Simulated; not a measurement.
# PH₄+ (triplet): correlated methods under varied settings

What do other methods and options give for PH₄+ (triplet) at this geometry, and how long do they take?

Program: an electronic-structure code, Gaussian basis. Level of theory: the settings change from run to run. These are calculated values, not measurements.

15 further runs of the same task are left out: 4 that didn't finish, 11 set aside as unsound or not needed.

### Step 1. The geometry

The geometry is a PBE0/def2-TZVP stationary point (not a proven minimum) of the parent state, kept for this charge and spin.

5 atoms, charge 1, spin multiplicity 3.

Atoms are counted from 1 here; the program's logs count them from 0.

Bond lengths: P1–H2 1.519 Å, P1–H3 1.410 Å, P1–H4 1.410 Å, P1–H5 1.519 Å. Angles: H2–P1–H3 92.8°, H2–P1–H4 92.8°, H2–P1–H5 171.2°, H3–P1–H4 99.8°, H3–P1–H5 92.8°, H4–P1–H5 92.8°.

As a file:

```xyz
5
H4P
P     0.0456    0.0000    0.0000
H     0.1616    0.0000   -1.5147
H    -0.8626    1.0782    0.0000
H    -0.8626   -1.0782    0.0000
H     0.1616    0.0000    1.5147
```

### Step 2. HF/STO-3G

in.yaml reads:

```yaml
crystal:
  periodic: [false, false, false]
  atoms:
    - {symbol: P, position_ang: [0.045627, 0.000000, 0.000000]}
    - {symbol: H, position_ang: [0.161577, 0.000000, -1.514668]}
    - {symbol: H, position_ang: [-0.862630, 1.078238, 0.000000]}
    - {symbol: H, position_ang: [-0.862630, -1.078238, 0.000000]}
    - {symbol: H, position_ang: [0.161577, 0.000000, 1.514668]}
basis:
  gaussian: {orbitals: STO-3G}
total_charge: 1
magnetization: {spin_polarized: true, initial_magnetization: 2}
hamiltonian: {xc: hf}
output: {orbitals: {seedname: orbitals}}
```

The run is started by

```
dft run in.yaml --threads 1 --pin off --events-out ev --progress --plain --max-ram 2393MiB
```

The log of the run:

```text
Functional definition: HF
  name "HF"
  cite "Fock, Z. Phys. 61, 126 (1930) doi:10.1007/BF01340294"
  parent pbe
  exchange = exact_x
  correlation = 0
146 factors; integrals over basis functions are off by at most 1.7e-5 eV
mean field evaluation 1: about -9216.5771 eV, gradient 6.4e0 eV
mean field evaluation 2: about -9216.6108 eV, gradient 6.4e0 eV
mean field evaluation 4: about -9217.2707 eV, gradient 7.4e-1 eV
mean field evaluation 8: about -9217.2808 eV, gradient 7.7e-6 eV
mean field evaluation 16: about -9217.2545 eV, gradient 3.6e-1 eV
mean field evaluation 32: about -9217.2808 eV, gradient 2.3e-5 eV
mean field -9217.28082092 eV, -338.7288224714 hartree, gradient 2.3e-5 eV, S^2 2.064872; 0 other end points of the search recorded, 0 dependent functions left out
reference -9217.28082092 eV, -338.7288224714 hartree; 10, 8 occupied and 3, 5 virtual orbitals, 146 factors
Total energy: -9217.28082092 eV, -338.7288224714 hartree
```

Run time: 0.06 s. Hardware: 1 thread of Arm Neoverse V2, shared host.

From the report: ⟨S²⟩ of the determinant 2.065 (pure triplet: 2.00).

### Step 3. MRCISD+Q(2,4)/def2-SVP

Edit in.yaml of step 2 so:

```diff
@@ -9,6 +9,5 @@
 basis:
-  gaussian: {orbitals: STO-3G}
+  gaussian: {orbitals: def2-SVP}
 total_charge: 1
-magnetization: {spin_polarized: true, initial_magnetization: 2}
-hamiltonian: {xc: hf}
-output: {orbitals: {seedname: orbitals}}
+magnetization: {spin_polarized: false, initial_magnetization: 2}
+correlation: {method: fic_mrcisd_q, electrons: outside_noble_gas, active_space: {window: {electrons: 2, orbitals: 4}}}
```

Launched as before.

The log of the run, cut to the lines that bear on the results:

```text
Functional definition: HF
  name "HF"
  cite "Fock, Z. Phys. 61, 126 (1930) doi:10.1007/BF01340294"
  parent pbe
[...]
368 factors; integrals over basis functions are off by at most 1.3e-3 eV
[...]
mean field -9318.01146956 eV, -342.4306055313 hartree, gradient 2.3e-6 eV, S^2 2.000000; 4 other end points of the search recorded, 0 dependent functions left out
reference -9317.99951436 eV, -342.4301661860 hartree; 10, 8 occupied and 28, 30 virtual orbitals, 368 factors
state -9318.04290664 eV, -342.4317608225 hartree
contracted CI cycle   1: correlation 0.00000000 eV, 0.0000000000 hartree, residual 1.57e1 eV
contracted CI cycle   2: correlation -3.97089199 eV, -0.1459275891 hartree, residual 2.97e0 eV
contracted CI cycle   3: correlation -4.14025083 eV, -0.1521514117 hartree, residual 9.87e-1 eV
contracted CI cycle   4: correlation -4.16201421 eV, -0.1529512010 hartree, residual 3.92e-1 eV
contracted CI cycle   5: correlation -4.16650470 eV, -0.1531162235 hartree, residual 2.32e-1 eV
contracted CI cycle   6: correlation -4.16813885 eV, -0.1531762773 hartree, residual 1.36e-1 eV
contracted CI cycle   7: correlation -4.16854198 eV, -0.1531910921 hartree, residual 5.48e-2 eV
contracted CI cycle   8: correlation -4.16859886 eV, -0.1531931824 hartree, residual 1.97e-2 eV
contracted CI cycle   9: correlation -4.16860612 eV, -0.1531934493 hartree, residual 6.16e-3 eV
contracted CI cycle  10: correlation -4.16860683 eV, -0.1531934753 hartree, residual 1.96e-3 eV
contracted CI cycle  11: correlation -4.16860690 eV, -0.1531934778 hartree, residual 6.18e-4 eV
state -9318.04290664 eV, -342.4317608225 hartree; corrected -9322.63256317 eV, -342.6004275892 hartree
Total energy: -9322.63256317 eV, -342.6004275892 hartree
```

Run time: 2 s. Hardware: 1 thread of Arm Neoverse V2, shared host.

From the report: 16 determinants; active occupations 1.00, 1.00, 0.00, 0.00.

### Step 4. NEVPT2(4,4)/6-31G*

Edit in.yaml of step 3 so:

```diff
@@ -9,5 +9,6 @@
 basis:
-  gaussian: {orbitals: def2-SVP}
+  gaussian: {orbitals: "6-31G*"}
 total_charge: 1
 magnetization: {spin_polarized: false, initial_magnetization: 2}
-correlation: {method: fic_mrcisd_q, electrons: outside_noble_gas, active_space: {window: {electrons: 2, orbitals: 4}}}
+correlation: {method: sc_nevpt2, electrons: outside_noble_gas, active_space: {window: {electrons: 4, orbitals: 4}}}
+output: {forces: true}
```

Launched as before.

The log of the run, cut to the lines that bear on the results:

```text
Functional definition: HF
  name "HF"
  cite "Fock, Z. Phys. 61, 126 (1930) doi:10.1007/BF01340294"
  parent pbe
[...]
293 factors; integrals over basis functions are off by at most 9.5e-4 eV
[...]
mean field -9320.12596477 eV, -342.5083117971 hartree, gradient 6.6e-6 eV, S^2 2.000000; 4 other end points of the search recorded, 0 dependent functions left out
reference -9320.11798061 eV, -342.5080183844 hartree; 10, 8 occupied and 17, 19 virtual orbitals, 293 factors
state -9320.88397207 eV, -342.5361680514 hartree
state -9320.88397207 eV, -342.5361680514 hartree; corrected -9323.27601094 eV, -342.6240738587 hartree
[...]
Total energy: -9323.27601094 eV, -342.6240738587 hartree
Atom 0 at     0.045627     0.000000     0.000000 Å, force     0.593311     0.000000     0.000000 eV/Å
Atom 1 at     0.161577     0.000000    -1.514668 Å, force    -1.132354    -0.000000    -1.279348 eV/Å
Atom 2 at    -0.862630     1.078238     0.000000 Å, force     0.835699     1.299413     0.000000 eV/Å
Atom 3 at    -0.862630    -1.078238     0.000000 Å, force     0.835699    -1.299413     0.000000 eV/Å
Atom 4 at     0.161577     0.000000     1.514668 Å, force    -1.132354    -0.000000     1.279348 eV/Å
Dipole moment:    -0.160219     0.000000     0.000000 e Å
```

Run time: 0.45 s. Hardware: 1 thread of Arm Neoverse V2, shared host.

From the report: 20 determinants; active occupations 1.96, 1.01, 0.99, 0.04.

### Step 5. CCSD on ROHF/cc-pVDZ

Edit in.yaml of step 4 so:

```diff
@@ -9,6 +9,7 @@
 basis:
-  gaussian: {orbitals: "6-31G*"}
+  gaussian: {orbitals: cc-pVDZ}
 total_charge: 1
 magnetization: {spin_polarized: false, initial_magnetization: 2}
-correlation: {method: sc_nevpt2, electrons: outside_noble_gas, active_space: {window: {electrons: 4, orbitals: 4}}}
+correlation: {method: ccsd, electrons: outside_noble_gas, diis_vectors: 1}
+scf: {lower_state_search: light}
 output: {forces: true}
```

The command is unchanged.

The log of the run, cut to the lines that bear on the results:

```text
Functional definition: HF
  name "HF"
  cite "Fock, Z. Phys. 61, 126 (1930) doi:10.1007/BF01340294"
  parent pbe
[...]
364 factors; integrals over basis functions are off by at most 1.1e-3 eV
[...]
mean field -9320.92111038 eV, -342.5375328593 hartree, gradient 1.6e-6 eV, S^2 2.000000; 8 other end points of the search recorded, 0 dependent functions left out
[...]
determinant -9320.92111038 eV, -342.5375328593 hartree, with singles and doubles -9325.44384921 eV, -342.7037404457 hartree
determinant -9320.90697816 eV, -342.5370135098 hartree, with singles and doubles -9325.45729993 eV, -342.7042347506 hartree
determinant -9319.60292036 eV, -342.4890902693 hartree, with singles and doubles -9323.76301963 eV, -342.6419710978 hartree
determinant -9318.64017683 eV, -342.4537100975 hartree, with singles and doubles -9323.22352358 eV, -342.6221449837 hartree
[...]
reference -9320.90697816 eV, -342.5370135098 hartree; 5, 3 occupied and 28, 30 virtual orbitals, 364 factors
second order -3.52887519 eV of doubles, -0.18149345 eV of singles
cycle   1  -4.55060594 eV  change   -3.0e-6 eV  update   2.5e-6
[...]
cycle   3  -4.55060751 eV  change    5.1e-7 eV  update   3.5e-7
[...]
Total energy: -9325.45758567 eV, -342.7042452513 hartree
Atom 0 at     0.045627     0.000000     0.000000 Å, force     1.213397     0.000000    -0.000000 eV/Å
Atom 1 at     0.161577     0.000000    -1.514668 Å, force    -1.148487    -0.000000    -1.266080 eV/Å
Atom 2 at    -0.862630     1.078238     0.000000 Å, force     0.541789     1.598160     0.000000 eV/Å
Atom 3 at    -0.862630    -1.078238     0.000000 Å, force     0.541789    -1.598160     0.000000 eV/Å
Atom 4 at     0.161577     0.000000     1.514668 Å, force    -1.148487    -0.000000     1.266080 eV/Å
Dipole moment:    -0.148676    -0.000000     0.000000 e Å
```

Run time: 1.9 s. Hardware: 1 thread of Arm Neoverse V2, shared host.

From the report: correlation -4.5506 eV; T1 0.024; largest double amplitude 0.08.

### Step 6. CCSD(T) on UHF/cc-pVDZ

Edit in.yaml of step 5 so:

```diff
@@ -11,5 +11,3 @@
 total_charge: 1
-magnetization: {spin_polarized: false, initial_magnetization: 2}
-correlation: {method: ccsd, electrons: outside_noble_gas, diis_vectors: 1}
-scf: {lower_state_search: light}
-output: {forces: true}
+magnetization: {spin_polarized: true, initial_magnetization: 2}
+correlation: {method: ccsd_t, electrons: valence}
```

Same command.

The log of the run, cut to the lines that bear on the results:

```text
Functional definition: HF
  name "HF"
  cite "Fock, Z. Phys. 61, 126 (1930) doi:10.1007/BF01340294"
  parent pbe
[...]
364 factors; integrals over basis functions are off by at most 1.1e-3 eV
[...]
mean field -9321.27566239 eV, -342.5505624052 hartree, gradient 1.1e-6 eV, S^2 2.051092; 6 other end points of the search recorded, 0 dependent functions left out
determinant -9321.27566239 eV, -342.5505624052 hartree, with singles and doubles -9325.46174826 eV, -342.7043982236 hartree
determinant -9319.68955926 eV, -342.4922741905 hartree, with singles and doubles -9323.76466130 eV, -342.6420314282 hartree
determinant -9319.02675565 eV, -342.4679166069 hartree, with singles and doubles -9323.23056403 eV, -342.6224037154 hartree
5 core orbitals not correlated: weight in the atoms' cores, before any rotation towards them, 1.000 or more for the frozen orbitals, at most 0.000 for the correlated occupied ones
reference -9321.27566239 eV, -342.5505624052 hartree; 5, 3 occupied and 28, 30 virtual orbitals, 364 factors
second order -3.27086668 eV of doubles, -0.00000000 eV of singles
cycle   1  -4.18617421 eV  change   -8.8e-5 eV  update   5.1e-4
[...]
cycle   7  -4.18634929 eV  change    2.6e-6 eV  update   1.1e-6
perturbative correction -0.10944970 eV, -0.0040222024 hartree
Total energy: -9325.57146138 eV, -342.7084301062 hartree
```

It took 0.93 s on 1 thread of Arm Neoverse V2, shared host.

From the report: ⟨S²⟩ of the determinant 2.051 (pure triplet: 2.00); correlation -4.2958 eV; T1 0.019; largest double amplitude 0.08.

### Step 7. HF/cc-pVDZ

Edit in.yaml of step 6 so:

```diff
@@ -12,2 +12,4 @@
 magnetization: {spin_polarized: true, initial_magnetization: 2}
-correlation: {method: ccsd_t, electrons: valence}
+hamiltonian: {xc: hf}
+scf: {lower_state_search: full}
+output: {orbitals: {seedname: orbitals}}
```

The command is unchanged.

The log of the run, cut to the lines that bear on the results:

```text
Functional definition: HF
  name "HF"
  cite "Fock, Z. Phys. 61, 126 (1930) doi:10.1007/BF01340294"
  parent pbe
[...]
364 factors; integrals over basis functions are off by at most 1.1e-3 eV
[...]
mean field -9321.27566239 eV, -342.5505624052 hartree, gradient 1.3e-5 eV, S^2 2.051092; 10 other end points of the search recorded, 0 dependent functions left out
reference -9321.27566239 eV, -342.5505624052 hartree; 10, 8 occupied and 28, 30 virtual orbitals, 364 factors
Total energy: -9321.27566239 eV, -342.5505624052 hartree
```

It took 0.6 s on 1 thread of Arm Neoverse V2, shared host.

From the report: ⟨S²⟩ of the determinant 2.051 (pure triplet: 2.00).

### Step 8. MRCISD+Q(2,6)/def2-mTZVP

Edit in.yaml of step 7 so:

```diff
@@ -9,7 +9,5 @@
 basis:
-  gaussian: {orbitals: cc-pVDZ}
+  gaussian: {orbitals: def2-mTZVP, point_charges: [{charge: -0.50, position_ang: [5.098, 0.439, -0.107]}]}
 total_charge: 1
-magnetization: {spin_polarized: true, initial_magnetization: 2}
-hamiltonian: {xc: hf}
-scf: {lower_state_search: full}
-output: {orbitals: {seedname: orbitals}}
+magnetization: {spin_polarized: false, initial_magnetization: 2}
+correlation: {method: fic_mrcisd_q, electrons: outside_noble_gas, active_space: {window: {electrons: 2, orbitals: 6}}}
```

Same command.

The log of the run, cut to the lines that bear on the results:

```text
Functional definition: HF
  name "HF"
  cite "Fock, Z. Phys. 61, 126 (1930) doi:10.1007/BF01340294"
  parent pbe
[...]
321 factors; integrals over basis functions are off by at most 8.6e-4 eV
[...]
mean field -9322.12412455 eV, -342.5817428144 hartree, gradient 2.2e-6 eV, S^2 2.000000; 2 other end points of the search recorded, 0 dependent functions left out
reference -9322.12412455 eV, -342.5817428144 hartree; 10, 8 occupied and 24, 26 virtual orbitals, 321 factors
state -9322.15147925 eV, -342.5827480812 hartree
contracted CI cycle   1: correlation 0.00000000 eV, 0.0000000000 hartree, residual 1.41e1 eV
contracted CI cycle   2: correlation -3.29340077 eV, -0.1210302458 hartree, residual 3.30e0 eV
contracted CI cycle   3: correlation -3.48865391 eV, -0.1282056666 hartree, residual 1.07e0 eV
contracted CI cycle   4: correlation -3.51093736 eV, -0.1290245682 hartree, residual 4.37e-1 eV
contracted CI cycle   5: correlation -3.51613716 eV, -0.1292156572 hartree, residual 2.72e-1 eV
contracted CI cycle   6: correlation -3.51811817 eV, -0.1292884582 hartree, residual 1.61e-1 eV
contracted CI cycle   7: correlation -3.51863231 eV, -0.1293073523 hartree, residual 6.50e-2 eV
contracted CI cycle   8: correlation -3.51871090 eV, -0.1293102404 hartree, residual 2.37e-2 eV
contracted CI cycle   9: correlation -3.51872005 eV, -0.1293105767 hartree, residual 7.18e-3 eV
contracted CI cycle  10: correlation -3.51872092 eV, -0.1293106087 hartree, residual 2.34e-3 eV
contracted CI cycle  11: correlation -3.51872100 eV, -0.1293106119 hartree, residual 7.47e-4 eV
state -9322.15147925 eV, -342.5827480812 hartree; corrected -9326.02087066 eV, -342.7249455928 hartree
Total energy: -9326.02087066 eV, -342.7249455928 hartree
```

It took 1.6 s on 1 thread of Arm Neoverse V2, shared host.

From the report: 36 determinants; active occupations 1.00, 1.00, 0.00, 0.00, 0.00, 0.00.

### Step 9. CASSCF(2,8)/cc-pVDZ

Edit in.yaml of step 8 so:

```diff
@@ -9,5 +9,5 @@
 basis:
-  gaussian: {orbitals: def2-mTZVP, point_charges: [{charge: -0.50, position_ang: [5.098, 0.439, -0.107]}]}
+  gaussian: {orbitals: cc-pVDZ}
 total_charge: 1
 magnetization: {spin_polarized: false, initial_magnetization: 2}
-correlation: {method: fic_mrcisd_q, electrons: outside_noble_gas, active_space: {window: {electrons: 2, orbitals: 6}}}
+correlation: {active_space: {window: {electrons: 2, orbitals: 8}, states: [{multiplicity: 3, weights: [1, 1, 1]}], root: 0}}
```

Same command.

The log of the run:

```text
Functional definition: HF
  name "HF"
  cite "Fock, Z. Phys. 61, 126 (1930) doi:10.1007/BF01340294"
  parent pbe
  exchange = exact_x
  correlation = 0
724 factors; integrals over basis functions are off by at most 2.4e-7 eV
mean field evaluation 1: about -9320.3534 eV, gradient 8.9e0 eV
mean field evaluation 2: about -9320.3806 eV, gradient 8.9e0 eV
mean field evaluation 4: about -9320.9040 eV, gradient 4.3e-1 eV
mean field evaluation 8: about -9320.9070 eV, gradient 1.8e-4 eV
mean field evaluation 16: about -9320.9100 eV, gradient 9.6e-1 eV
mean field evaluation 32: about -9320.9070 eV, gradient 2.0e-3 eV
mean field -9320.92113280 eV, -342.5375336832 hartree, gradient 2.8e-6 eV, S^2 2.000000; 5 other end points of the search recorded, 0 dependent functions left out
reference -9320.92113280 eV, -342.5375336832 hartree; 10, 8 occupied and 28, 30 virtual orbitals, 724 factors
state -9320.71230489 eV, -342.5298593988 hartree
state -9316.15017112 eV, -342.3622040752 hartree
state -9314.39278622 eV, -342.2976213714 hartree
Total energy: -9320.71230489 eV, -342.5298593988 hartree
```

It took 3.1 s on 1 thread of Arm Neoverse V2, shared host.

From the report: 64 determinants; active occupations (of the averaged states) 1.00, 0.33, 0.33, 0.33, 0.00, 0.00, 0.00, 0.00.

### Step 10. BCCD/def2-SVP

Edit in.yaml of step 9 so:

```diff
@@ -9,5 +9,8 @@
 basis:
-  gaussian: {orbitals: cc-pVDZ}
+  gaussian: {orbitals: def2-SVP}
 total_charge: 1
 magnetization: {spin_polarized: false, initial_magnetization: 2}
-correlation: {active_space: {window: {electrons: 2, orbitals: 8}, states: [{multiplicity: 3, weights: [1, 1, 1]}], root: 0}}
+hamiltonian: {xc: {name: B3LYP}}
+correlation: {method: bccd, electrons: outside_noble_gas}
+scf: {lower_state_search: full}
+output: {forces: true}
```

Same command.

The log of the run, cut to the lines that bear on the results:

```text
Functional definition: B3LYP
  name "B3LYP"
  cite "Stephens, Devlin, Chabalowski & Frisch, J. Phys. Chem. 98, 11623 (1994) doi:10.1021/j100096a001"
  cite "Becke, Phys. Rev. A 38, 3098 (1988) doi:10.1103/PhysRevA.38.3098"
  cite "Lee, Yang & Parr, Phys. Rev. B 37, 785 (1988) doi:10.1103/PhysRevB.37.785"
  cite "Vosko, Wilk & Nusair, Can. J. Phys. 58, 1200 (1980) doi:10.1139/p80-159"
[...]
368 factors; integrals over basis functions are off by at most 1.3e-3 eV
[...]
mean field -9337.00730856 eV, -343.1286897386 hartree, gradient 1.3e-6 eV, S^2 2.000000; 5 other end points of the search recorded, 0 dependent functions left out
[...]
5 core orbitals not correlated: weight in the atoms' cores, before any rotation towards them, 1.000 or more for the frozen orbitals, at most 0.000 for the correlated occupied ones
reference -9317.82914216 eV, -342.4239051229 hartree; 5, 3 occupied and 28, 30 virtual orbitals, 368 factors
second order -3.61201312 eV of doubles, -0.27797994 eV of singles
cycle   1  -4.43920810 eV  change   -5.4e-1 eV  update   5.5e-2
[...]
cycle  12  -4.64330037 eV  change   -6.5e-7 eV  update   7.1e-7
[...]
Total energy: -9322.47244252 eV, -342.5945432640 hartree
Atom 0 at     0.045627     0.000000     0.000000 Å, force     1.067289     0.000000    -0.000000 eV/Å
Atom 1 at     0.161577     0.000000    -1.514668 Å, force    -1.179454    -0.000000    -1.090574 eV/Å
Atom 2 at    -0.862630     1.078238     0.000000 Å, force     0.645809     1.479336     0.000000 eV/Å
Atom 3 at    -0.862630    -1.078238     0.000000 Å, force     0.645809    -1.479336     0.000000 eV/Å
Atom 4 at     0.161577     0.000000     1.514668 Å, force    -1.179454     0.000000     1.090574 eV/Å
Dipole moment:    -0.153486     0.000000     0.000000 e Å
```

It took 4.2 s on 1 thread of Arm Neoverse V2, shared host.

From the report: correlation -4.6433 eV; largest double amplitude 0.08.

### Step 11. The runs in one table

Where basis and cores are those of an earlier UCCSDT(Q)/cc-pVDZ run (-9325.6044 eV), and the state is the same kind, the miss against it is given.

```tsv
level	correlated	functions	energy (eV)	from UCCSDT(Q) (meV)	time
HF/STO-3G		13	-9217.2808		0.06 s
MRCISD+Q(2,4)/def2-SVP	outside noble gas	38	-9322.6326		2 s
NEVPT2(4,4)/6-31G*	outside noble gas	27	-9323.2760		0.45 s
CCSD on ROHF/cc-pVDZ	outside noble gas	38	-9325.4576	146.8	1.9 s
CCSD(T) on UHF/cc-pVDZ	valence	38	-9325.5715	32.9	0.93 s
HF/cc-pVDZ		38	-9321.2757	4328.7	0.6 s
MRCISD+Q(2,6)/def2-mTZVP (beside a point charge)	outside noble gas	34	-9326.0209		1.6 s
CASSCF(2,8)/cc-pVDZ (lowest root of an average)		38	-9320.7123		3.1 s
BCCD/def2-SVP (on B3LYP orbitals)	outside noble gas	38	-9322.4724		4.2 s
```

### Step 12. Summary of results

| quantity | value |
| --- | --- |
| runs | 9 |
| quickest | HF/STO-3G, 0.06 s |
| slowest | BCCD/def2-SVP (on B3LYP orbitals), 4.2 s |

What this shows: Total energies in different bases, with other cores or another treatment of relativity can't be set against each other. BCCD/def2-SVP (on B3LYP orbitals) took 70 times as long as HF/STO-3G; the jobs differ in more than the method. Among the correlated runs with a miss given, it spans +33 to +147 meV. Hartree-Fock, CASSCF and CASCI lack dynamic correlation by design.
